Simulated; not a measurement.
# SiPN (triplet): one geometry, many settings, part 2 of 2

Gaussian basis; the settings change from run to run. Earlier steps stand in the parts before.

**6. CCSD on UHF/cc-pVDZ**

The input, in.yaml:

```yaml
crystal:
  periodic: [false, false, false]
  atoms:
    - {symbol: N, position_ang: [0.000000, 0.000000, 1.759600]}
    - {symbol: Si, position_ang: [0.000000, 0.000000, 0.151300]}
    - {symbol: P, position_ang: [0.000000, 0.000000, -1.910900]}
basis:
  gaussian: {orbitals: cc-pVDZ}
magnetization: {spin_polarized: true, initial_magnetization: 2}
correlation: {method: ccsd, electrons: all}
```

Launch:

```sh
> dft run in.yaml --threads 1 --pin off --events-out ev --progress --plain --max-ram 2393MiB
```

Standard output:

```text
Functional definition: HF
  name "HF"
  cite "Fock, Z. Phys. 61, 126 (1930) doi:10.1007/BF01340294"
  parent pbe
  exchange = exact_x
  correlation = 0
513 factors; integrals over basis functions are off by at most 7.2e-4 eV
mean field evaluation 1: about -18603.8493 eV, gradient 3.5e1 eV
mean field evaluation 2: about -18603.8546 eV, gradient 3.5e1 eV
mean field evaluation 4: about -18611.2139 eV, gradient 4.9e0 eV
mean field evaluation 8: about -18612.8822 eV, gradient 7.8e-1 eV
mean field evaluation 16: about -18608.8201 eV, gradient 1.1e1 eV
mean field evaluation 32: about -18609.7461 eV, gradient 6.8e0 eV
mean field evaluation 64: about -18611.5086 eV, gradient 6.1e-2 eV
mean field evaluation 96: about -18611.5087 eV, gradient 4.3e-4 eV
mean field evaluation 128: about -18612.8954 eV, gradient 1.4e-1 eV
mean field evaluation 160: about -18612.5010 eV, gradient 1.6e0 eV
mean field evaluation 192: about -18611.5092 eV, gradient 1.7e-1 eV
mean field evaluation 224: about -18609.6188 eV, gradient 2.2e0 eV
mean field evaluation 256: about -18609.7632 eV, gradient 8.0e-4 eV
mean field evaluation 288: about -18610.9022 eV, gradient 4.8e-3 eV
mean field evaluation 320: about -18610.6451 eV, gradient 5.1e0 eV
mean field evaluation 352: about -18611.5087 eV, gradient 7.8e-4 eV
mean field evaluation 384: about -18612.2580 eV, gradient 1.2e0 eV
mean field evaluation 416: about -18611.0993 eV, gradient 4.2e-1 eV
mean field evaluation 448: about -18611.1076 eV, gradient 2.9e-1 eV
mean field evaluation 480: about -18611.3967 eV, gradient 1.6e0 eV
mean field evaluation 512: about -18608.4108 eV, gradient 1.1e0 eV
mean field evaluation 544: about -18609.1409 eV, gradient 1.8e0 eV
mean field evaluation 576: about -18607.6060 eV, gradient 6.2e0 eV
mean field evaluation 608: about -18608.4275 eV, gradient 2.9e0 eV
mean field evaluation 640: about -18610.8499 eV, gradient 8.0e-1 eV
mean field evaluation 672: about -18610.9021 eV, gradient 1.8e-2 eV
mean field evaluation 704: about -18612.8241 eV, gradient 6.1e-1 eV
mean field evaluation 736: about -18609.8010 eV, gradient 1.0e1 eV
mean field evaluation 768: about -18610.9021 eV, gradient 1.7e-2 eV
mean field evaluation 800: about -18609.7000 eV, gradient 5.9e0 eV
mean field -18612.89670780 eV, -684.0113377373 hartree, gradient 7.4e-6 eV, S^2 2.819071; 14 other end points of the search recorded, 0 dependent functions left out
determinant -18612.89670780 eV, -684.0113377373 hartree, with singles and doubles -18622.31246313 eV, -684.3573603631 hartree
determinant -18611.50870533 eV, -683.9603295873 hartree, with singles and doubles -18620.91935689 eV, -684.3061646533 hartree
determinant -18611.25146016 eV, -683.9508760016 hartree, with singles and doubles -18621.45522878 eV, -684.3258575820 hartree
determinant -18610.90216041 eV, -683.9380394724 hartree, with singles and doubles -18620.46910559 eV, -684.2896182231 hartree
determinant -18609.76318700 eV, -683.8961829716 hartree, with singles and doubles -18620.07016322 eV, -684.2749573614 hartree
reference -18612.89670780 eV, -684.0113377373 hartree; 19, 17 occupied and 31, 33 virtual orbitals, 513 factors
second order -7.80598990 eV of doubles, -0.00000000 eV of singles
cycle   1  -9.42237301 eV  change   -6.6e-3 eV  update   8.1e-3
cycle   2  -9.44050122 eV  change   -1.8e-2 eV  update   6.7e-3
cycle   3  -9.44732463 eV  change   -6.8e-3 eV  update   3.9e-3
cycle   4  -9.45312239 eV  change   -5.8e-3 eV  update   1.9e-3
cycle   5  -9.45757533 eV  change   -4.5e-3 eV  update   8.0e-4
cycle   6  -9.45867007 eV  change   -1.1e-3 eV  update   3.4e-4
cycle   7  -9.45835658 eV  change    3.1e-4 eV  update   1.7e-4
cycle   8  -9.45811248 eV  change    2.4e-4 eV  update   7.7e-5
cycle   9  -9.45797234 eV  change    1.4e-4 eV  update   3.9e-5
cycle  10  -9.45793360 eV  change    3.9e-5 eV  update   1.8e-5
cycle  11  -9.45791356 eV  change    2.0e-5 eV  update   7.0e-6
WARN: the results are in doubt because among natural orbitals full CI differs from the method by -0.083 eV
Total energy: -18622.35462136 eV, -684.3589096497 hartree
In doubt: among natural orbitals full CI differs from the method by -0.083 eV
```

Wall time 22 s (1 thread of Arm Neoverse V2, shared host).

From the report: ⟨S²⟩ of the determinant 2.819 (pure triplet: 2.00); correlation -9.4579 eV; T1 0.047; largest double amplitude 0.09. The determinant is far from a pure spin state, so its energy mixes those of several spin states (harmless only where they are near-degenerate, as at dissociation). Mind the lines of doubt at the end of the log.

**7. CASSCF(4,8)/def2-SVP**

The input, in.yaml:

```yaml
crystal:
  periodic: [false, false, false]
  atoms:
    - {symbol: N, position_ang: [0.000000, 0.000000, 1.759600]}
    - {symbol: Si, position_ang: [0.000000, 0.000000, 0.151300]}
    - {symbol: P, position_ang: [0.000000, 0.000000, -1.910900]}
basis:
  gaussian: {orbitals: def2-SVP, fitting: {mean_field: def2-universal-jkfit}}
magnetization: {spin_polarized: false, initial_magnetization: 2}
correlation: {active_space: {window: {electrons: 4, orbitals: 8}, states: [{multiplicity: 3, weights: [1, 0.5]}]}}
scf: {lower_state_search: light}
```

Launched as before.

Standard output:

```text
Functional definition: HF
  name "HF"
  cite "Fock, Z. Phys. 61, 126 (1930) doi:10.1007/BF01340294"
  parent pbe
  exchange = exact_x
  correlation = 0
333 factors; integrals over basis functions are off by at most 7.3e-2 eV
mean field evaluation 1: about -18595.2668 eV, gradient 5.1e1 eV
mean field evaluation 2: about -18550.5193 eV, gradient 1.1e2 eV
mean field evaluation 4: about -18603.8531 eV, gradient 4.4e0 eV
mean field evaluation 8: about -18604.0345 eV, gradient 1.5e-1 eV
mean field evaluation 16: about -18601.8645 eV, gradient 1.9e-1 eV
mean field evaluation 32: about -18604.3556 eV, gradient 9.9e-7 eV
mean field evaluation 64: about -18603.3525 eV, gradient 2.9e-6 eV
mean field evaluation 96: about -18603.4336 eV, gradient 1.0e0 eV
mean field evaluation 128: about -18604.7660 eV, gradient 1.0e0 eV
mean field evaluation 160: about -18603.2856 eV, gradient 6.0e0 eV
mean field evaluation 192: about -18580.7954 eV, gradient 4.1e1 eV
mean field -18604.86252235 eV, -683.7160868678 hartree, gradient 2.5e-6 eV, S^2 2.000000; 22 other end points of the search recorded, 0 dependent functions left out
reference -18604.86252235 eV, -683.7160868678 hartree; 19, 17 occupied and 31, 33 virtual orbitals, 333 factors
state -18606.15023321 eV, -683.7634093690 hartree
state -18605.37468076 eV, -683.7349083422 hartree
1 active orbitals were swapped for others, from the solution at -18605.51605569 eV, -683.7401037749 hartree to that at -18605.89171573 eV, -683.7539090268 hartree; typed "places" are swapped only where nearly empty or full, and so, without "given_window_search", are "orbital_numbers", "shells" and a window whose orbitals a file names under [Active]
Total energy: -18605.89171573 eV, -683.7539090268 hartree
```

Wall time 29 s (1 thread of Arm Neoverse V2, shared host).

From the report: 784 determinants; active occupations (of the averaged states) 1.60, 1.30, 1.00, 0.06, 0.03, 0.00, 0.00, 0.00.

**8. CASSCF(4,6)/cc-pVDZ**

The input, in.yaml:

```yaml
crystal:
  periodic: [false, false, false]
  atoms:
    - {symbol: N, position_ang: [0.000000, 0.000000, 1.759600]}
    - {symbol: Si, position_ang: [0.000000, 0.000000, 0.151300]}
    - {symbol: P, position_ang: [0.000000, 0.000000, -1.910900]}
basis:
  gaussian: {orbitals: cc-pVDZ, point_charges: [{charge: -0.50, position_ang: [4.699, 0.002, 0.051]}]}
magnetization: {spin_polarized: false, initial_magnetization: 2}
correlation: {active_space: {window: {electrons: 4, orbitals: 6}}}
accuracy: high
```

Same command.

Standard output:

```text
Functional definition: HF
  name "HF"
  cite "Fock, Z. Phys. 61, 126 (1930) doi:10.1007/BF01340294"
  parent pbe
  exchange = exact_x
  correlation = 0
988 factors; integrals over basis functions are off by at most 3.9e-9 eV
mean field evaluation 1: about -18602.7858 eV, gradient 4.9e1 eV
mean field evaluation 2: about -18602.7997 eV, gradient 4.9e1 eV
mean field evaluation 4: about -18609.4512 eV, gradient 1.7e1 eV
mean field evaluation 8: about -18611.0536 eV, gradient 3.6e-1 eV
mean field evaluation 16: about -18611.0587 eV, gradient 2.4e-6 eV
mean field evaluation 32: about -18611.9268 eV, gradient 7.1e-2 eV
mean field evaluation 64: about -18611.9299 eV, gradient 1.4e-2 eV
mean field evaluation 96: about -18611.1659 eV, gradient 4.5e0 eV
mean field evaluation 128: about -18611.9297 eV, gradient 5.1e-2 eV
mean field evaluation 160: about -18611.9236 eV, gradient 8.7e-2 eV
mean field evaluation 192: about -18607.0018 eV, gradient 2.3e0 eV
mean field evaluation 224: about -18611.6468 eV, gradient 1.5e0 eV
mean field evaluation 256: about -18611.9294 eV, gradient 1.3e-1 eV
mean field evaluation 288: about -18609.1965 eV, gradient 4.8e0 eV
mean field evaluation 320: about -18611.6574 eV, gradient 2.6e0 eV
mean field -18611.92986512 eV, -683.9758069239 hartree, gradient 6.3e-8 eV, S^2 2.000000; 24 other end points of the search recorded, 0 dependent functions left out
reference -18611.92986512 eV, -683.9758069239 hartree; 19, 17 occupied and 31, 33 virtual orbitals, 988 factors
state -18613.11222943 eV, -684.0192580110 hartree
Total energy: -18613.11222943 eV, -684.0192580110 hartree
```

Wall time 17 s (1 thread of Arm Neoverse V2, shared host).

From the report: 225 determinants; active occupations 1.91, 1.01, 0.99, 0.08, 0.01, 0.00.

**9. CCSD(T) on ROHF/cc-pVDZ**

The input, in.yaml:

```yaml
crystal:
  periodic: [false, false, false]
  atoms:
    - {symbol: N, position_ang: [0.000000, 0.000000, 1.759600]}
    - {symbol: Si, position_ang: [0.000000, 0.000000, 0.151300]}
    - {symbol: P, position_ang: [0.000000, 0.000000, -1.910900]}
basis:
  gaussian: {orbitals: cc-pVDZ}
magnetization: {spin_polarized: false, initial_magnetization: 2}
correlation: {method: ccsd_t, electrons: outside_noble_gas}
scf: {lower_state_search: off}
```

Same command.

Standard output:

```text
Functional definition: HF
  name "HF"
  cite "Fock, Z. Phys. 61, 126 (1930) doi:10.1007/BF01340294"
  parent pbe
  exchange = exact_x
  correlation = 0
these checks for a lower state are left out or cut short: stability, starts, cluster_reference, orbital_swaps, neighbouring_geometries, increment
513 factors; integrals over basis functions are off by at most 7.2e-4 eV
mean field evaluation 1: about -18602.7616 eV, gradient 4.9e1 eV
mean field evaluation 2: about -18602.7669 eV, gradient 4.9e1 eV
mean field evaluation 4: about -18609.4499 eV, gradient 1.7e1 eV
mean field evaluation 8: about -18610.9905 eV, gradient 3.3e-1 eV
mean field -18610.99168285 eV, -683.9413293616 hartree, gradient 1.3e-6 eV, S^2 2.000000; 0 other end points of the search recorded, 0 dependent functions left out
11 core orbitals not correlated: weight in the atoms' cores, before any rotation towards them, 1.000 or more for the frozen orbitals, at most 0.000 for the correlated occupied ones
reference -18610.99168285 eV, -683.9413293616 hartree; 8, 6 occupied and 31, 33 virtual orbitals, 513 factors
second order -10.48485808 eV of doubles, -0.13940495 eV of singles
cycle   1  -9.54819393 eV  change     1.1e0 eV  update   2.5e-1
cycle   2  -10.38514371 eV  change   -8.4e-1 eV  update   1.5e-1
cycle   3  -10.60123746 eV  change   -2.2e-1 eV  update   7.1e-2
cycle   4  -10.71266111 eV  change   -1.1e-1 eV  update   4.4e-2
cycle   5  -10.79109930 eV  change   -7.8e-2 eV  update   2.9e-2
cycle   6  -10.81668931 eV  change   -2.6e-2 eV  update   1.7e-2
cycle   7  -10.81329698 eV  change    3.4e-3 eV  update   9.8e-3
cycle   8  -10.82793808 eV  change   -1.5e-2 eV  update   3.3e-3
cycle   9  -10.82729971 eV  change    6.4e-4 eV  update   1.2e-3
cycle  10  -10.82573908 eV  change    1.6e-3 eV  update   5.5e-4
cycle  11  -10.82621205 eV  change   -4.7e-4 eV  update   3.6e-4
cycle  12  -10.82620854 eV  change    3.5e-6 eV  update   1.7e-4
cycle  13  -10.82613953 eV  change    6.9e-5 eV  update   6.6e-5
cycle  14  -10.82617433 eV  change   -3.5e-5 eV  update   2.4e-5
cycle  15  -10.82620402 eV  change   -3.0e-5 eV  update   1.2e-5
cycle  16  -10.82618944 eV  change    1.5e-5 eV  update   7.0e-6
perturbative correction -0.74216124 eV, -0.0272739225 hartree
Total energy: -18622.56003353 eV, -684.3664584079 hartree
Checks for a lower state left out: stability, starts, cluster_reference, orbital_swaps, neighbouring_geometries, increment
```

It took 1.1 s on 1 thread of Arm Neoverse V2, shared host.

From the report: correlation -11.5684 eV; T1 0.086; largest double amplitude 0.11.

**10. CASSCF(4,3)/cc-pVDZ**

Edit in.yaml of step 9 so:

```diff
@@ -9,3 +9,3 @@
 magnetization: {spin_polarized: false, initial_magnetization: 2}
-correlation: {method: ccsd_t, electrons: outside_noble_gas}
+correlation: {active_space: {window: {electrons: 4, orbitals: 3}, states: [{multiplicity: 3, weights: [1, 0.5, 1]}]}}
 scf: {lower_state_search: off}
```

The command is unchanged.

Standard output:

```text
Functional definition: HF
  name "HF"
  cite "Fock, Z. Phys. 61, 126 (1930) doi:10.1007/BF01340294"
  parent pbe
  exchange = exact_x
  correlation = 0
these checks for a lower state are left out or cut short: stability, starts, cluster_reference, orbital_swaps, neighbouring_geometries, increment
918 factors; integrals over basis functions are off by at most 1.7e-7 eV
mean field evaluation 1: about -18602.7626 eV, gradient 4.9e1 eV
mean field evaluation 2: about -18602.7676 eV, gradient 4.9e1 eV
mean field evaluation 4: about -18609.4504 eV, gradient 1.7e1 eV
mean field evaluation 8: about -18610.9907 eV, gradient 3.3e-1 eV
mean field -18610.99177550 eV, -683.9413327662 hartree, gradient 1.3e-6 eV, S^2 2.000000; 0 other end points of the search recorded, 0 dependent functions left out
reference -18610.99177550 eV, -683.9413327662 hartree; 19, 17 occupied and 31, 33 virtual orbitals, 918 factors
state -18611.10874349 eV, -683.9456312605 hartree
state -18610.70456825 eV, -683.9307780945 hartree
state -18608.55130737 eV, -683.8516472169 hartree
Total energy: -18610.00493399 eV, -683.9050670099 hartree
Checks for a lower state left out: stability, starts, cluster_reference, orbital_swaps, neighbouring_geometries, increment
```

Wall time 0.93 s (1 thread of Arm Neoverse V2, shared host).

From the report: 9 determinants; active occupations (of the averaged states) 1.40, 1.40, 1.20.

**11. All runs side by side**

 † marks a result that the program doubts.

| level | correlated | functions | energy (eV) | time |
| --- | --- | --- | --- | --- |
| FCI/STO-3G (relativity set) | outside noble gas | 23 | -18433.1408 | 4.3 s |
| NEVPT4(SD)(10,8)/STO-3G | outside noble gas | 23 | -18402.6179 | 4.3 s |
| NEVPT4(SD)(4,3)/6-31G † | outside noble gas | 35 | -18615.0005 | 6.5 s |
| CASSCF(4,4)/cc-pVDZ |  | 50 | -18612.6402 | 17 s |
| CCSD on UHF/cc-pVDZ † | all | 50 | -18622.3546 | 22 s |
| CASSCF(4,8)/def2-SVP (mean of several states) |  | 50 | -18605.8917 | 29 s |
| CASSCF(4,6)/cc-pVDZ (beside a point charge) |  | 50 | -18613.1122 | 17 s |
| CCSD(T) on ROHF/cc-pVDZ | outside noble gas | 50 | -18622.5600 | 1.1 s |
| CASSCF(4,3)/cc-pVDZ (mean of several states) |  | 50 | -18610.0049 | 0.93 s |

**12. Results**

What follows sums up all 2 parts.

| quantity | value |
| --- | --- |
| runs | 9 |
| quickest | CASSCF(4,3)/cc-pVDZ (mean of several states), 0.93 s |
| slowest | CASSCF(4,8)/def2-SVP (mean of several states), 29 s |

**Reading.** Total energies in different bases, with other cores or another treatment of relativity can't be set against each other. CASSCF(4,8)/def2-SVP (mean of several states) took 31 times as long as CASSCF(4,3)/cc-pVDZ (mean of several states); the jobs differ in more than the method.
